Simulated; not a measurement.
## Property card for BaS

BaS:
Space group Fm-3m (No. 225); a = b = c = 6.3315 Å, α = β = γ = 90.00°

```csv
atom,site,symmetry,x,y,z
Ba,4a,m-3m,0.0000,0.0000,0.0000
S,4b,m-3m,0.5000,0.5000,0.5000
```
(The calculation used a cell of 2 atoms; values per cell refer to that cell.)

Space group Fm-3m (No. 225), rock salt; conventional cell a = b = c = 6.332 Å, α = β = γ = 90.00°.

Method: plane-wave PAW PBEsol. Geometry: relaxed at this level of theory. Other levels are named where they apply.

**Cell and energy**

```yaml
volume_per_atom: 31.73 Å³
density: 4.43 g/cm³
Formation energy from the elements (no fitted shifts): -2.15 eV/atom
```

**Electronic structure**

```yaml
band_gap: 2.04 eV (indirect)
valence_band_maximum: at Γ
conduction_band_minimum: at X (3 equivalent valleys)
smallest_direct_gap_on_the_standard_path: 2.13 eV
electron_effective_mass: 0.32, 0.32, 1.3 mₑ (principal values)
Electron effective mass with spin–orbit coupling: 0.32, 0.32, 1.3 mₑ (principal values)
Hole effective mass, band 1 of 3 at the edge: 2.6 along [100], 2.6 along [110], 0.75 along [111] (mₑ)
Hole effective mass, band 2 of 3 at the edge: 2.6 along [100], 0.55 along [110], 0.75 along [111] (mₑ)
Hole effective mass, band 3 of 3 at the edge: 0.21 along [100], 0.30 along [110], 0.35 along [111] (mₑ)
Hole effective mass with spin–orbit coupling, band 1 of 2 at the edge: 2.8 along [100], 1.00 along [110], 0.72 along [111] (mₑ)
Hole effective mass with spin–orbit coupling, band 2 of 2 at the edge: 0.29 along [100], 0.36 along [110], 0.42 along [111] (mₑ)
HSE06 gap on the PBEsol cell: 3.07 eV
Gap with spin–orbit coupling: 1.99 eV
```

**Mechanics**

```yaml
Bulk modulus (Birch–Murnaghan fit): 46.5 GPa
Pressure derivative B′: 4.5
Elastic constants (relaxed ions, GPa): C11 = 104, C12 = 17.7, C44 = 18.2
mechanical_stability: stable (all eigenvalues of C positive)
hill_bulk_and_shear_moduli: 46.5 and 26.0 GPa
Young's modulus: 65.7 GPa
Poisson's ratio: 0.26
debye_temperature_from_the_elastic_constants: 253 K
```

**Dielectric response**

```yaml
Electronic dielectric constant ε∞ (DFPT): 4.99
Born charges (a third of the trace): Ba +2.62, S -2.62 e
```

Measured values beside these (the calculation is for a static lattice, so differences also hold thermal and zero-point effects unless the basis says static lattice):

| quantity | measured | PBEsol | basis and source |
|---|---|---|---|
| gap (eV) | 3.88 | 2.04 (1.99 with spin–orbit coupling); HSE06 3.07 | optical gap; below room temperature; 113 K; as given in M J Lucero, T M Henderson, G E Scuseria, Journal of Physics Condensed Matter (2012), arXiv:1111.4515 |
| a (Å) | 6.389 | 6.332 | room temperature; as given in M J Lucero, T M Henderson, G E Scuseria, Journal of Physics Condensed Matter (2012), arXiv:1111.4515 |
| ΔH_f (eV/atom) | -2.38 | -2.15 | room temperature; 298 K; as given in Yubo Zhang, Daniil A. Kitchaev, Julia Yang et al., npj Computational Materials (2018), doi:10.1038/s41524-018-0065-z |

The PBEsol relaxation kept the symmetry of its start. The references are the lowest solids computed at this level, not always the standard phases. Scalar-relativistic: spin–orbit coupling is off unless named, which matters more the heavier the elements.

Potentials: the later of the program's two PAW sets.
